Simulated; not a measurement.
NaF (rock salt, Fm-3m) is relaxed with the unnamed program at the PBE level (PAW). What lattice parameters of the conventional cell result?

a = 4.701 Å.

Is it a metal or does it have a gap at this level?

A gap of 6.09 eV, direct.

Measured, for comparison: gap (eV) 11.70 [temperature not stated; as given in David Koller, Peter Blaha, Fabien Tran, Journal of Physics Condensed Matter (2013), arXiv:1304.4470] against 6.09; a (Å) 4.582 [static lattice; 0 K; as given in Daniel Mejia-Rodriguez, S. B. Trickey, Physical review. B. (2018), arXiv:1807.09216] against 4.701. The calculation is for a static lattice.

The PBE relaxation kept the symmetry of its start; phonons on a q-mesh show no instability.

Potentials: the later of the program's two PAW sets.
